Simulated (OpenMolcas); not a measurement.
# CS (carbon monosulfide): HF/ANO-XS-VDZP (DKH2, Cholesky decomposition)

Aim: a single-point energy of CS (carbon monosulfide). 

Program for the calculation: OpenMolcas 26.06.

**What was measured.**

From NIST CCCBDB, for the gas: dipole moment 1.98 D.

How close the calculation comes is told below.

**1. The molecule**

CS has 2 atoms, charge 0, and is taken as a singlet. SMILES: `[C-]#[S+]`. The bond length is the measured one.

Bond lengths: C1–S2 1.535 Å.

**2. The energy at HF/ANO-XS-VDZP (DKH2, Cholesky decomposition)**

File input.xyz:

```xyz
2

C      0.000000     0.000000     0.000000
S      0.000000     0.000000     1.534941
```

File job.input:

```
* CS Hartree-Fock
>>> EXPORT MOLCAS_PRINT=2

&GATEWAY
 Coord = input.xyz
 Basis = ANO-XS-VDZP
 Group = NoSym

&SEWARD
 Low
 Relativistic = R02E00

&SCF
 PrOrbitals = 1 1
```

The run is started by

```sh
export MOLCAS_MEM=1860
pymolcas job.input > job.log
```

The program printed:

```text
--- Start Module: gateway ---
[...]
--- Stop Module: gateway /rc=_RC_ALL_IS_WELL_ ---
--- Start Module: seward ---
[...]
      Basis functions           32
--- Stop Module: seward /rc=_RC_ALL_IS_WELL_ ---
--- Start Module: scf ---
[...]
       Convergence after  11 Iterations
[...]
::    Total SCF energy                               -436.4016955918
[...]
      Total spin, S                                     0.0000000000
[...]
      Total electronic charge=   22.000000
      Total            charge=   -0.000000
[...]
      Dipole Moment (debye):
      Origin of the operator (angstrom)=    0.0000    0.0000    1.1161
                   X=  1.9711E-13               Y= -2.1288E-13               Z=  1.4719E+00           Total=  1.4719E+00
      Quadrupole Moment (debye*angstrom):
[...]
--- Stop Module: scf /rc=_RC_ALL_IS_WELL_ ---
[...]
```

Wall time 1.4 s (1 thread of Arm Neoverse V2, shared host); peak memory 0.082 GiB.

**3. Results**

Level: HF/ANO-XS-VDZP (DKH2, Cholesky decomposition).

| quantity | value |
| --- | --- |
| total energy | -436.40170 Eh |
| dipole moment | 1.47 D |
| HOMO energy | -12.52 eV |
| LUMO energy | 1.97 eV |
| HOMO–LUMO gap | 14.48 eV |

**Reading.** Experiment gives 1.98 D for the dipole moment (NIST CCCBDB), so the computed value is 0.51 D (26 %) too low.
